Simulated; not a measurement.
# SiH₄ (singlet): one geometry, many settings at distance H1–H2 along a hydrogen transfer = 0.693 Å

What do other methods and options give for SiH₄ (singlet) at this geometry, and how long do they take?

Method: the settings change from run to run; program: unnamed code, Gaussian basis.

8 further runs of the same task are left out: 6 that didn't finish, 2 set aside as unsound or not needed.

### 1 The geometry

The geometry derives from fragments relaxed apart (PBE0/def2-TZVP) and kept rigid, so it is no stationary point. A hydrogen atom is moved between rigid fragments.

5 atoms, charge 0, spin multiplicity 1.

Atoms are counted from 1 here; the program's logs count them from 0.

Bond lengths: H1–H2 0.693 Å, Si3–H4 1.526 Å, Si3–H5 1.526 Å. Angles: H4–Si3–H5 91.2°.

Geometry (Å):

```
H    -2.7163    0.0549    0.0000
H    -2.0233    0.0549    0.0000
Si    0.1177    0.0549    0.0000
H     0.7299   -0.8194    1.0900
H     0.7299   -0.8194   -1.0900
```

### 2 CCSD on UHF/STO-3G

Input file in.yaml:

```yaml
crystal:
  periodic: [false, false, false]
  atoms:
    - {symbol: H, position_ang: [-2.716293, 0.054876, 0.000000]}
    - {symbol: H, position_ang: [-2.023293, 0.054876, 0.000000]}
    - {symbol: Si, position_ang: [0.117707, 0.054876, 0.000000]}
    - {symbol: H, position_ang: [0.729887, -0.819409, 1.090012]}
    - {symbol: H, position_ang: [0.729887, -0.819409, -1.090012]}
basis:
  gaussian: {orbitals: STO-3G}
magnetization: {spin_polarized: true, initial_magnetization: 0}
correlation: {method: ccsd, electrons: all}
```

Command:

```
dft run in.yaml --threads 1 --pin off --events-out ev --progress --plain --max-ram 2393MiB
```

The program printed:

```text
Functional definition: HF
  name "HF"
  cite "Fock, Z. Phys. 61, 126 (1930) doi:10.1007/BF01340294"
  parent pbe
  exchange = exact_x
  correlation = 0
140 factors; integrals over basis functions are off by at most 3.0e-5 eV
mean field evaluation 1: about -7830.3274 eV, gradient 5.2e0 eV
mean field evaluation 2: about -7830.3404 eV, gradient 5.1e0 eV
mean field evaluation 4: about -7830.6288 eV, gradient 2.2e-1 eV
mean field evaluation 8: about -7830.6293 eV, gradient 7.4e-6 eV
mean field evaluation 16: about -7830.6370 eV, gradient 3.7e-5 eV
mean field evaluation 32: about -7830.6179 eV, gradient 4.1e-1 eV
mean field evaluation 64: about -7828.2583 eV, gradient 6.5e-1 eV
mean field -7830.63695924 eV, -287.7706004558 hartree, gradient 1.6e-6 eV, S^2 0.109461; 5 other end points of the search recorded, 0 dependent functions left out
determinant -7830.63695924 eV, -287.7706004558 hartree, with singles and doubles -7832.67157327 eV, -287.8453711422 hartree
determinant -7828.26716902 eV, -287.6835122712 hartree, with singles and doubles -7830.66519387 eV, -287.7716380590 hartree
determinant -7830.62927576 eV, -287.7703180930 hartree, with singles and doubles -7832.67864779 eV, -287.8456311258 hartree
determinant -7830.63695924 eV, -287.7706004558 hartree, with singles and doubles -7832.67802077 eV, -287.8456080836 hartree
determinant -7830.62927576 eV, -287.7703180930 hartree, with singles and doubles -7832.67857353 eV, -287.8456283971 hartree
reference -7830.62927576 eV, -287.7703180930 hartree; 9, 9 occupied and 4, 4 virtual orbitals, 140 factors
second order -1.35172418 eV of doubles, -0.00000000 eV of singles
cycle   1  -2.04929988 eV  change   -2.1e-6 eV  update   1.5e-6
Total energy: -7832.67857564 eV, -287.8456284747 hartree
```

Wall time 0.39 s (1 thread of Arm Neoverse V1, shared host).

From the report: ⟨S²⟩ of the determinant 0.000 (pure singlet: 0.00); correlation -2.0493 eV; T1 0.005; largest double amplitude 0.11.

### 3 BCCD on RHF/6-31++G**

in.yaml: that of step 2 with these lines changed.

```diff
@@ -9,4 +9,6 @@
 basis:
-  gaussian: {orbitals: STO-3G}
-magnetization: {spin_polarized: true, initial_magnetization: 0}
-correlation: {method: ccsd, electrons: all}
+  gaussian: {orbitals: "6-31++G**"}
+magnetization: {spin_polarized: false}
+correlation: {method: bccd, electrons: valence, diis_vectors: 4}
+accuracy: high
+output: {forces: true}
```

The command is unchanged.

The program printed, cut to the lines that bear on the results:

```text
Functional definition: HF
  name "HF"
  cite "Fock, Z. Phys. 61, 126 (1930) doi:10.1007/BF01340294"
  parent pbe
[...]
891 factors; integrals over basis functions are off by at most 3.8e-9 eV
[...]
mean field -7921.70009158 eV, -291.1171088442 hartree, gradient 2.4e-8 eV, S^2 0.000000; 0 other end points of the search recorded, 0 dependent functions left out; unrestricted orbitals would lower it
5 core orbitals not correlated: weight in the atoms' cores, before any rotation towards them, 1.000 or more for the frozen orbitals, at most 0.000 for the correlated occupied ones
reference -7921.70009158 eV, -291.1171088442 hartree; 4, 4 occupied and 38, 38 virtual orbitals, 891 factors
second order -3.04891937 eV of doubles, -0.00000000 eV of singles
cycle   1  -3.65272774 eV  change   -6.0e-1 eV  update   6.4e-2
[...]
cycle  28  -3.91668792 eV  change   2.4e-10 eV  update  2.4e-10
[...]
Total energy: -7925.61677949 eV, -291.2610444704 hartree
Atom 0 at    -2.716293     0.054876     0.000000 Å, force    -2.488048    -0.216332     0.000000 eV/Å
Atom 1 at    -2.023293     0.054876     0.000000 Å, force     1.595900     0.076636    -0.000000 eV/Å
Atom 2 at     0.117707     0.054876     0.000000 Å, force     1.389768     0.162473     0.000000 eV/Å
Atom 3 at     0.729887    -0.819409     1.090012 Å, force    -0.248810    -0.011389    -0.039120 eV/Å
Atom 4 at     0.729887    -0.819409    -1.090012 Å, force    -0.248810    -0.011389     0.039120 eV/Å
Dipole moment:    -0.080132    -0.014482    -0.000000 e Å
```

Run time: 3.2 s. Hardware: 1 thread of Arm Neoverse V1, shared host.

From the report: correlation -3.9167 eV; largest double amplitude 0.08.

### 4 BCCD(T) on UHF/def2-SVPD

in.yaml: that of step 3 with these lines changed.

```diff
@@ -9,6 +9,6 @@
 basis:
-  gaussian: {orbitals: "6-31++G**"}
-magnetization: {spin_polarized: false}
-correlation: {method: bccd, electrons: valence, diis_vectors: 4}
+  gaussian: {orbitals: def2-SVPD}
+magnetization: {spin_polarized: true, initial_magnetization: 0}
+correlation: {method: bccd_t, electrons: valence}
 accuracy: high
-output: {forces: true}
+scf: {lower_state_search: full}
```

Same command.

The program printed, cut to the lines that bear on the results:

```text
Functional definition: HF
  name "HF"
  cite "Fock, Z. Phys. 61, 126 (1930) doi:10.1007/BF01340294"
  parent pbe
[...]
1027 factors; integrals over basis functions are off by at most 3.2e-9 eV
[...]
mean field -7919.58629607 eV, -291.0394282921 hartree, gradient 1.3e-8 eV, S^2 0.359599; 7 other end points of the search recorded, 0 dependent functions left out
determinant -7919.58629607 eV, -291.0394282921 hartree, with singles and doubles -7923.87709863 eV, -291.1971123778 hartree
determinant -7918.05337326 eV, -290.9830944179 hartree, with singles and doubles -7922.19752177 eV, -291.1353890667 hartree
5 core orbitals not correlated: weight in the atoms' cores, before any rotation towards them, 1.000 or more for the frozen orbitals, at most 0.000 for the correlated occupied ones
reference -7919.58629607 eV, -291.0394282921 hartree; 4, 4 occupied and 47, 47 virtual orbitals, 1027 factors
second order -3.15239386 eV of doubles, -0.00000000 eV of singles
cycle   1  -4.31957163 eV  change   -2.3e-1 eV  update   4.0e-2
[...]
cycle  29  -4.27927637 eV  change  -2.5e-10 eV  update  4.1e-10
perturbative correction -0.09468861 eV, -0.0034797423 hartree
Total energy: -7923.96026105 eV, -291.2001685405 hartree
```

Wall time 6 s (1 thread of Arm Neoverse V1, shared host); peak memory 0.31 GiB.

From the report: ⟨S²⟩ of the determinant 0.360 (pure singlet: 0.00); correlation -4.3740 eV; largest double amplitude 0.09.

### 5 BCCD(T) on UHF/def2-TZVP

in.yaml: that of step 4 with these lines changed.

```diff
@@ -9,6 +9,6 @@
 basis:
-  gaussian: {orbitals: def2-SVPD}
+  gaussian: {orbitals: def2-TZVP}
 magnetization: {spin_polarized: true, initial_magnetization: 0}
-correlation: {method: bccd_t, electrons: valence}
-accuracy: high
-scf: {lower_state_search: full}
+hamiltonian: {pseudopotentials: {relativity: none}}
+correlation: {method: bccd_t, electrons: valence, diis_vectors: 4}
+output: {forces: true}
```

Same command.

The program printed, cut to the lines that bear on the results:

```text
Functional definition: HF
  name "HF"
  cite "Fock, Z. Phys. 61, 126 (1930) doi:10.1007/BF01340294"
  parent pbe
[...]
416 factors; integrals over basis functions are off by at most 1.9e-3 eV
[...]
mean field -7922.40753058 eV, -291.1431067479 hartree, gradient 7.5e-6 eV, S^2 0.361695; 5 other end points of the search recorded, 0 dependent functions left out
determinant -7922.40753058 eV, -291.1431067479 hartree, with singles and doubles -7926.99418029 eV, -291.3116630160 hartree
determinant -7920.86201659 eV, -291.0863101567 hartree, with singles and doubles -7925.27319989 eV, -291.2484181528 hartree
5 core orbitals not correlated: weight in the atoms' cores, before any rotation towards them, 1.000 or more for the frozen orbitals, at most 0.000 for the correlated occupied ones
reference -7922.40753058 eV, -291.1431067479 hartree; 4, 4 occupied and 52, 52 virtual orbitals, 416 factors
second order -3.41408719 eV of doubles, -0.00000000 eV of singles
cycle   1  -4.57439757 eV  change   -3.2e-1 eV  update   4.1e-2
[...]
cycle  21  -4.53962593 eV  change   -4.7e-7 eV  update   6.7e-7
perturbative correction -0.11610496 eV, -0.0042667785 hartree
[...]
Total energy: -7927.06326147 eV, -291.3142017025 hartree
Atom 0 at    -2.716293     0.054876     0.000000 Å, force    -2.651597    -0.216645     0.000000 eV/Å
Atom 1 at    -2.023293     0.054876     0.000000 Å, force     1.838935     0.062112     0.000000 eV/Å
Atom 2 at     0.117707     0.054876     0.000000 Å, force     1.272616     0.283342     0.000000 eV/Å
Atom 3 at     0.729887    -0.819409     1.090012 Å, force    -0.229977    -0.064405    -0.004408 eV/Å
Atom 4 at     0.729887    -0.819409    -1.090012 Å, force    -0.229977    -0.064405     0.004408 eV/Å
Dipole moment:    -0.085610    -0.026459    -0.000000 e Å
```

It took 8 s on 1 thread of Arm Neoverse V1, shared host; peak memory 0.3 GiB.

From the report: ⟨S²⟩ of the determinant 0.362 (pure singlet: 0.00); correlation -4.6557 eV; largest double amplitude 0.09.

### 6 The runs in one table

```
                   level  correlated  functions  energy (eV)    time
      CCSD on UHF/STO-3G         all         13   -7832.6786  0.39 s
   BCCD on RHF/6-31++G**     valence         47   -7925.6168   3.2 s
BCCD(T) on UHF/def2-SVPD     valence         56   -7923.9603     6 s
BCCD(T) on UHF/def2-TZVP     valence         61   -7927.0633     8 s
```

### 7 Results

| quantity | value |
| --- | --- |
| runs | 4 |
| quickest | CCSD on UHF/STO-3G, 0.39 s |
| slowest | BCCD(T) on UHF/def2-TZVP, 8 s |

**Reading.** Total energies in different bases, with other cores or another treatment of relativity can't be set against each other. BCCD(T) on UHF/def2-TZVP took 21 times as long as CCSD on UHF/STO-3G; the jobs differ in more than the method.
